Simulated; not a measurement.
# The cluster Ba2S2+ (doublet): single points with varied inputs

How do the results and run time of the cluster Ba2S2+ (doublet) respond when the settings are drawn wide?

Method: the settings change from run to run; program: unnamed code, Gaussian basis.

### 1 The molecule

The structure was relaxed beforehand with PBE-D4/def2-SVP. Ba takes a core potential in def2 sets; no spin-orbit term is included.

4 atoms, charge 1, spin multiplicity 2.

Atoms are counted from 1 here; the program's logs count them from 0.

Bond lengths: Ba1–S3 2.823 Å, Ba1–S4 2.823 Å, Ba2–S3 2.823 Å, Ba2–S4 2.823 Å. Angles: S3–Ba1–S4 68.5°, S3–Ba2–S4 68.5°, Ba1–S3–Ba2 111.5°, Ba1–S4–Ba2 111.5°.

### 2 wB97M-V/def2-TZVPD

This run has atoms shaken by 0.08 Å, the search for lower states set to off.

The input, in.yaml:

```yaml
crystal:
  periodic: [false, false, false]
  atoms:
    - {symbol: Ba, position_ang: [-2.266524, 0.170262, -0.277047]}
    - {symbol: Ba, position_ang: [2.395001, -0.145565, 0.313597]}
    - {symbol: S, position_ang: [0.152915, 1.561778, -0.212063]}
    - {symbol: S, position_ang: [-0.059816, -1.618555, 0.214253]}
basis:
  gaussian: {orbitals: def2-TZVPD}
total_charge: 1
magnetization: {spin_polarized: true, initial_magnetization: 1}
hamiltonian: {xc: {name: wB97M-V}}
scf: {lower_state_search: off}
output: {forces: true}
```

The run is started by

```bash
$ dft run in.yaml --threads 4 --pin off --events-out ev --progress --plain --max-ram 3916MiB
```

The program printed (excerpt; [...] marks lines left out):

```text
Functional definition: wB97M-V
  name "wB97M-V"
  cite "Mardirossian & Head-Gordon, J. Chem. Phys. 144, 214110 (2016) doi:10.1063/1.4952647"
  cite "Becke, J. Chem. Phys. 107, 8554 (1997) doi:10.1063/1.475007"
  cite "Vydrov & Van Voorhis, J. Chem. Phys. 133, 244103 (2010) doi:10.1063/1.3521275"
  # Of w^i u^j: cxij and so on, Table III.
[...]
  gx(w, u) = 1 - cx + cx01*u + cx10*w
  gss(w, u) = css00 + css04*u^4 + css10*w + css20*w^2 + css43*w^4*u^3
  gos(w, u) = cos00 + cos10*w + (cos20 + cos21*u)*w^2 + (cos60 + cos61*u)*w^6
[...]
      + integral(e_c_pw_mod_opposite_spin*gos(b97_w_opposite, b97_u_opposite)) + vv10(b, c)
[...]
1166 factors; their error is unknown
287 factors; integrals over basis functions are off by at most 3.2e-5 eV
[...]
mean field -23053.19360672 eV, -847.1892390312 hartree, gradient 6.6e-6 eV, S^2 0.762551; 0 other end points of the search recorded, 0 dependent functions left out
[...]
reference -23053.19367257 eV, -847.1892414512 hartree; 26, 25 occupied and 146, 147 virtual orbitals, 1166 factors
Total energy: -23053.19367257 eV, -847.1892414512 hartree
Atom 0 at    -2.266524     0.170262    -0.277047 Å, force     0.313862    -0.195592     0.059917 eV/Å
Atom 1 at     2.395001    -0.145565     0.313597 Å, force    -0.628713     0.054810    -0.088629 eV/Å
Atom 2 at     0.152915     1.561778    -0.212063 Å, force     0.271564    -0.315631     0.081585 eV/Å
Atom 3 at    -0.059816    -1.618555     0.214253 Å, force     0.043287     0.456413    -0.052873 eV/Å
Dipole moment:     0.056827     0.015221     0.037168 e Å
Checks for a lower state left out: stability, starts, cluster_reference, orbital_swaps, neighbouring_geometries, increment
```

It took 29 s on 4 threads of Intel Xeon at 2.50GHz, shared host; peak memory 0.63 GiB.

Largest force 0.637 eV/Å, ⟨S²⟩ 0.763.

### 3 revPBE0/def2-SVPD

Options: density fitting with def2-universal-jkfit, D3(BJ) with three-body dispersion, relativity set to none, the search for lower states set to off.

The input, in.yaml:

```yaml
crystal:
  periodic: [false, false, false]
  atoms:
    - {symbol: Ba, position_ang: [-2.318291, 0.146095, -0.223243]}
    - {symbol: Ba, position_ang: [2.316125, -0.142835, 0.246549]}
    - {symbol: S, position_ang: [0.120245, 1.569273, -0.220427]}
    - {symbol: S, position_ang: [-0.118079, -1.572534, 0.197121]}
basis:
  gaussian: {orbitals: def2-SVPD, fitting: {mean_field: def2-universal-jkfit}}
total_charge: 1
magnetization: {spin_polarized: true, initial_magnetization: 1}
hamiltonian: {xc: {name: revPBE0}, dispersion: d3bjatm, pseudopotentials: {relativity: none}}
scf: {lower_state_search: off}
output: {forces: true}
```

The command is unchanged.

The program printed (excerpt; [...] marks lines left out):

```text
Functional definition: revPBE0
  name "revPBE0"
  cite "Zhang & Yang, Phys. Rev. Lett. 80, 890 (1998) doi:10.1103/PhysRevLett.80.890"
  cite "Adamo & Barone, J. Chem. Phys. 110, 6158 (1999) doi:10.1063/1.478522"
  cite "Perdew, Burke & Ernzerhof, Phys. Rev. Lett. 77, 3865 (1996) doi:10.1103/PhysRevLett.77.3865"
[...]
516 factors; integrals over basis functions are off by at most 2.8e-1 eV
[...]
mean field -23047.34107226 eV, -846.9741623567 hartree, gradient 7.3e-6 eV, S^2 0.761826; 0 other end points of the search recorded, 0 dependent functions left out
[...]
reference -23047.34118257 eV, -846.9741664105 hartree; 26, 25 occupied and 94, 95 virtual orbitals, 516 factors
Total energy: -23047.65258892 eV, -846.9856103828 hartree
Atom 0 at    -2.318291     0.146095    -0.223243 Å, force    -0.079093     0.005074    -0.008989 eV/Å
Atom 1 at     2.316125    -0.142835     0.246549 Å, force     0.079391    -0.005333     0.007152 eV/Å
Atom 2 at     0.120245     1.569273    -0.220427 Å, force    -0.000539     0.000105     0.000886 eV/Å
Atom 3 at    -0.118079    -1.572534     0.197121 Å, force     0.000241     0.000155     0.000951 eV/Å
Dipole moment:    -0.003274     0.004911     0.035094 e Å
Checks for a lower state left out: stability, starts, cluster_reference, orbital_swaps, neighbouring_geometries, increment
```

Wall time 3.2 s (4 threads of Intel Xeon at 2.50GHz, shared host).

Largest force 0.080 eV/Å, ⟨S²⟩ 0.762.

### 4 SPW92/def2-TZVPD

Set apart from the defaults: relativity set to none, the search for lower states set to full.

The input, in.yaml:

```yaml
crystal:
  periodic: [false, false, false]
  atoms:
    - {symbol: Ba, position_ang: [-2.318291, 0.146095, -0.223243]}
    - {symbol: Ba, position_ang: [2.316125, -0.142835, 0.246549]}
    - {symbol: S, position_ang: [0.120245, 1.569273, -0.220427]}
    - {symbol: S, position_ang: [-0.118079, -1.572534, 0.197121]}
basis:
  gaussian: {orbitals: def2-TZVPD}
total_charge: 1
magnetization: {spin_polarized: true, initial_magnetization: 1}
hamiltonian: {xc: {name: SPW92}, pseudopotentials: {relativity: none}}
scf: {lower_state_search: full}
```

The command is unchanged.

The program printed (excerpt; [...] marks lines left out):

```text
Functional definition: SPW92
  name "SPW92"
  cite "Dirac, Proc. Camb. Phil. Soc. 26, 376 (1930) doi:10.1017/S0305004100016108"
  cite "Slater, Phys. Rev. 81, 385 (1951) doi:10.1103/PhysRev.81.385"
  cite "Perdew & Wang, Phys. Rev. B 45, 13244 (1992) doi:10.1103/PhysRevB.45.13244"
[...]
1160 factors; their error is unknown
[...]
mean field -22980.22580214 eV, -844.5077216720 hartree, gradient 1.6e-5 eV, S^2 0.752891; 9 other end points of the search recorded, 0 dependent functions left out
reference -22980.22585811 eV, -844.5077237290 hartree; 26, 25 occupied and 146, 147 virtual orbitals, 1160 factors
Total energy: -22980.22585811 eV, -844.5077237290 hartree
```

It took 38 s on 4 threads of Intel Xeon at 2.50GHz, shared host.

⟨S²⟩ 0.753.

### 5 PBE0/def2-TZVP

Set apart from the defaults: D3(BJ) with three-body dispersion.

Changes to in.yaml since step 4:

```diff
@@ -8,6 +8,7 @@
 basis:
-  gaussian: {orbitals: def2-TZVPD}
+  gaussian: {orbitals: def2-TZVP}
 total_charge: 1
 magnetization: {spin_polarized: true, initial_magnetization: 1}
-hamiltonian: {xc: {name: SPW92}, pseudopotentials: {relativity: none}}
-scf: {lower_state_search: full}
+hamiltonian: {xc: {name: PBE0}, dispersion: d3bjatm}
+scf: {omitted_lower_state_checks: [starts]}
+output: {forces: true}
```

Same command.

The program printed (excerpt; [...] marks lines left out):

```text
Functional definition: PBE0
  name "PBE0"
  cite "Adamo & Barone, J. Chem. Phys. 110, 6158 (1999) doi:10.1063/1.478522"
  cite "Perdew, Burke & Ernzerhof, Phys. Rev. Lett. 77, 3865 (1996) doi:10.1103/PhysRevLett.77.3865"
  parent pbe
[...]
1134 factors; their error is unknown
[...]
mean field -23050.74469726 eV, -847.0992432682 hartree, gradient 3.0e-5 eV, S^2 0.762310; 0 other end points of the search recorded, 0 dependent functions left out
[...]
reference -23050.74473910 eV, -847.0992448059 hartree; 26, 25 occupied and 128, 129 virtual orbitals, 1134 factors
Total energy: -23050.90831336 eV, -847.1052560491 hartree
Atom 0 at    -2.318291     0.146095    -0.223243 Å, force     0.392178    -0.025118     0.033131 eV/Å
Atom 1 at     2.316125    -0.142835     0.246549 Å, force    -0.390851     0.023289    -0.046187 eV/Å
Atom 2 at     0.120245     1.569273    -0.220427 Å, force    -0.024915    -0.314803     0.048459 eV/Å
Atom 3 at    -0.118079    -1.572534     0.197121 Å, force     0.023589     0.316633    -0.035403 eV/Å
Dipole moment:    -0.003371     0.005060     0.036158 e Å
Checks for a lower state left out: starts
```

Run time: 7.5 s. Hardware: 4 threads of Intel Xeon at 2.50GHz, shared host.

Largest force 0.394 eV/Å, ⟨S²⟩ 0.762.

### 6 The runs in one table

```csv
level,charge,multiplicity,geometry,functions,energy (eV),time
wB97M-V/def2-TZVPD,1,2,shaken,172,-23053.194,29 s
revPBE0/def2-SVPD,1,2,relaxed,120,-23047.653,3.2 s
SPW92/def2-TZVPD,1,2,relaxed,172,-22980.226,38 s
PBE0/def2-TZVP,1,2,relaxed,154,-23050.908,7.5 s
```

### 7 Outcome

```
                                         quantity                     value
                                             runs                         4
                                         quickest  revPBE0/def2-SVPD, 3.2 s
                                          slowest    SPW92/def2-TZVPD, 38 s
spread of total energies, same state and geometry                   70.7 eV
```

In words: Run time spans a factor of 12, from revPBE0/def2-SVPD to SPW92/def2-TZVPD. The jobs differ in tasks and options as well as level. Total energies at one charge and spin differ by 71 eV between levels, so only differences within one level mean anything. At the PBE-D4/def2-SVP geometry and in the same state, the sound runs without point charges leave forces up to 0.39 eV/Å (PBE0/def2-TZVP), against 0.6 eV/Å where the atoms were moved.
